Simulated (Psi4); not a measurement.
# C2H8Si (dimethylsilane): wB97X/def2-SVP

Aim: the energy change on altering one bond length of C2H8Si (dimethylsilane) at wB97X/def2-SVP, from 2 runs. 

The calculation is run with Psi4 1.11.

1 further run of the same task is left out (set aside as unsound or not needed).

**The experiment to reproduce.**

From NIST CCCBDB, for the gas: dipole moment 0.75 D.

How close the calculation comes is told below.

## (1) The molecule

C2H8Si: 11 atoms, total charge 0, spin state singlet. As SMILES, `C[SiH2]C`. The coordinates come from a PBE0-D4/def2-TZVP relaxation.

Bond lengths: C1–Si2 1.872 Å, Si2–C3 1.872 Å, C1–H4 1.092 Å, C1–H5 1.093 Å, C1–H6 1.093 Å, Si2–H7 1.491 Å, Si2–H8 1.491 Å, C3–H9 1.093 Å, C3–H10 1.092 Å, C3–H11 1.093 Å. Some angles: C1–Si2–C3 111.5°, C1–Si2–H7 109.5°, C1–Si2–H8 109.5°, C3–Si2–H7 109.5°, C3–Si2–H8 109.5°, Si2–C1–H4 111.0°, Si2–C1–H5 110.9°, Si2–C1–H6 110.9°, Si2–C3–H9 110.9°, Si2–C3–H10 111.0°.

## (2) Energy and gradient at wB97X/def2-SVP

input.inp reads:

```
memory 1600 mb

molecule m {
  C
  Si 1 1.871842
  C 2 1.871933 1 111.46415
  H 1 1.09234 2 111.03443 3 -179.99469
  H 1 1.092952 4 107.9583 2 121.73622
  H 1 1.09287 4 107.96332 5 116.52296
  H 2 1.4913 1 109.49062 4 58.71841
  H 2 1.491244 7 107.33853 3 -118.7562
  H 3 1.092962 2 110.87928 8 178.73457
  H 3 1.092443 9 107.9592 2 121.83466
  H 3 1.092952 10 107.96117 9 -116.52088
  symmetry c1
}

set {
  basis def2-SVP
  puream true
  e_convergence 1e-09
  d_convergence 1e-08
  scf_type pk
  dft_radial_points 99
  dft_spherical_points 590
}

e, wfn = gradient("wb97x", return_wfn=True)
print_variables()
```

Started as:

```sh
psi4 -i input.inp -o input.out -n 1
```

input.out (excerpt; [...] marks lines left out):

```text
[...]
  Running in c1 symmetry.
[...]
  Nuclear repulsion =  114.158506180602885
[...]
  Multiplicity = 1
[...]
  Nalpha       = 17
  Nbeta        = 17
[...]
    Number of basis functions: 86
[...]
   @RKS iter   1:  -370.17962328087833   -5.15411e-01   6.58915e-03 DIIS/ADIIS
[...]
   @RKS iter  10:  -370.35495158869230   -5.22959e-12   6.47487e-09 DIIS
[...]
    Orbital Energies [Eh]
    ---------------------
    Doubly Occupied:
       1A    -66.096164     2A    -10.253530     3A    -10.253494
       4A     -5.366431     5A     -3.725903     6A     -3.725594
       7A     -3.725220     8A     -0.833309     9A     -0.803835
      10A     -0.613764    11A     -0.526987    12A     -0.522497
      13A     -0.501973    14A     -0.501404    15A     -0.418125
      16A     -0.416564    17A     -0.413211
[...]
  @RKS Final Energy:  -370.35495158869230
   => Energetics <=
    Nuclear Repulsion Energy =            114.1585061806028847
    One-Electron Energy =                -734.9500350042726495
    Two-Electron Energy =                 275.3783439820330159
    DFT Exchange-Correlation Energy =     -24.9417667470555742
    Empirical Dispersion Energy =           0.0000000000000000
    VV10 Nonlocal Energy =                  0.0000000000000000
    Total Energy =                       -370.3549515886923018
[...]
 Multipole Moments:
 ------------------------------------------------------------------------------------
     Multipole            Electronic (a.u.)      Nuclear  (a.u.)        Total (a.u.)
 ------------------------------------------------------------------------------------
 L = 1.  Multiply by 2.5417464519 to convert [e a0] to [Debye]
 Dipole X            :          0.0001822           -0.0001637            0.0000185
 Dipole Y            :          1.0685955           -1.3227757           -0.2541802
 Dipole Z            :          0.7274205           -0.9008423           -0.1734219
 Magnitude           :                                                    0.3077056
[...]
  -Total Gradient:
     Atom            X                  Y                   Z
    ------   -----------------  -----------------  -----------------
       1        0.000050017136     0.000135263318    -0.003194815610
       2        0.000014719234    -0.001014902360    -0.000735281218
       3        0.000007089437    -0.002917419735     0.001259805635
       4       -0.000003801867    -0.005344344562     0.002269243377
       5        0.004574766268     0.002620477679     0.002227196617
       6       -0.004620070784     0.002643752172     0.002248962295
       7        0.001811907037    -0.001106666811    -0.000748219103
       8       -0.001827701605    -0.001115823659    -0.000756566582
       9        0.004570150286     0.003027944778     0.001620771391
      10       -0.000001188367     0.000155122308    -0.005732680975
      11       -0.004576114865     0.003031356340     0.001620245985
[...]
```

Run time: 26 s. Hardware: 1 thread of Intel Xeon Platinum 8488C (Sapphire Rapids), shared host; peak memory 1 GiB.

## (3) The distorted shape

job.in reads:

```
memory 1600 mb

molecule mol {
  0 1
  C     -0.926435     0.425019    -1.335867
  Si    -0.185435    -1.195381    -0.762267
  C      1.470365    -0.934481     0.071033
  H     -1.892035     0.264719    -1.820767
  H     -0.267935     0.922419    -2.052467
  H     -1.204900     1.644900     0.182100
  H     -0.016135    -2.106381    -1.930767
  H     -1.121335    -1.861481     0.188633
  H      2.181965    -0.466981    -0.614267
  H      1.896365    -1.884181     0.402733
  H      1.368565    -0.286981     0.945633
  units angstrom
  symmetry c1
  no_reorient
  no_com
}

set {
  basis def2-SVP
  reference rks
  puream true
  e_convergence 1e-09
  d_convergence 1e-08
  scf_type pk
  dft_radial_points 99
  dft_spherical_points 590
}

result, w = gradient('wb97x', return_wfn=True)
oeprop(w, 'MULLIKEN_CHARGES', 'LOWDIN_CHARGES', 'QUADRUPOLE', title='WB97X')
```

Started as:

```sh
psi4 -i job.in -o job.out -n 1
```

job.out (excerpt; [...] marks lines left out):

```text
[...]
  Running in c1 symmetry.
[...]
  Nuclear repulsion =  111.857844306920271
[...]
  Multiplicity = 1
[...]
  Nalpha       = 17
  Nbeta        = 17
[...]
    Number of basis functions: 86
[...]
   @RKS iter   1:  -369.97845583782771   -6.16174e-01   7.07419e-03 ADIIS/DIIS
[...]
   @RKS iter  12:  -370.22302442790578   -4.09273e-12   1.94834e-09 DIIS
[...]
    Orbital Energies [Eh]
    ---------------------
    Doubly Occupied:
       1A    -66.104796     2A    -10.312626     3A    -10.255527
       4A     -5.374928     5A     -3.734307     6A     -3.734185
       7A     -3.733737     8A     -0.830664     9A     -0.796207
      10A     -0.617386    11A     -0.534136    12A     -0.519139
      13A     -0.509264    14A     -0.450113    15A     -0.425670
      16A     -0.419384    17A     -0.377195
[...]
  @RKS Final Energy:  -370.22302442790578
   => Energetics <=
    Nuclear Repulsion Energy =            111.8578443069202706
    One-Electron Energy =                -730.1036363374887515
    Two-Electron Energy =                 272.8317309705123535
    DFT Exchange-Correlation Energy =     -24.8089633678496391
    Empirical Dispersion Energy =           0.0000000000000000
    VV10 Nonlocal Energy =                  0.0000000000000000
    Total Energy =                       -370.2230244279057843
[...]
  -Total Gradient:
     Atom            X                  Y                   Z
    ------   -----------------  -----------------  -----------------
       1        0.005684396772    -0.029354368010    -0.044227974345
       2       -0.000480433907    -0.002455908084    -0.014759964758
       3        0.002848700313     0.000853843249     0.002452108874
       4        0.009430401613    -0.007272339375    -0.005088750971
       5       -0.002634308906    -0.012079149361    -0.003354728213
       6       -0.011625857733     0.050412195831     0.063203936048
       7        0.000705552292    -0.000671384644     0.004033634205
       8        0.001318016428     0.001223089427    -0.000035873876
       9       -0.004024559682    -0.002436029800     0.003361071824
      10       -0.002436869866     0.005075974494    -0.001538560934
      11        0.001172395061    -0.003431576985    -0.004058763651
[...]
```

It took 30 s on 1 thread of Intel Xeon Platinum 8488C (Sapphire Rapids), shared host; peak memory 1 GiB.

## (4) Results

At wB97X/def2-SVP:

```
                                                         quantity          value
                                        first shape: total energy  -370.35495 Eh
                                       first shape: dipole moment         0.78 D
                                         first shape: HOMO energy      -11.24 eV
                                         first shape: LUMO energy        3.65 eV
                                       first shape: HOMO–LUMO gap       14.90 eV
                            first shape: largest force on an atom     0.299 eV/Å
                                    distorted shape: total energy  -370.22302 Eh
                                   distorted shape: dipole moment         0.76 D
                                     distorted shape: HOMO energy      -10.26 eV
                                     distorted shape: LUMO energy        0.28 eV
                                   distorted shape: HOMO–LUMO gap       10.54 eV
                        distorted shape: largest force on an atom     4.200 eV/Å
energy change with the C1–H6 bond stretched from 1.093 to 1.967 Å       3.590 eV
```

**Reading.** With the C1–H6 bond stretched from 1.093 to 1.967 Å the energy rises by 3.59 eV (346 kJ/mol). The first shape isn't relaxed at this level, so the change isn't measured from a minimum. A restricted reference can't describe the breaking bond well at this length. The largest force (first shape) is 0.30 eV/Å: the shape isn't a stationary point for this species at this level. The measured dipole moment is 0.75 D (NIST CCCBDB); the computed value is 0.03 D (4 %) too high.
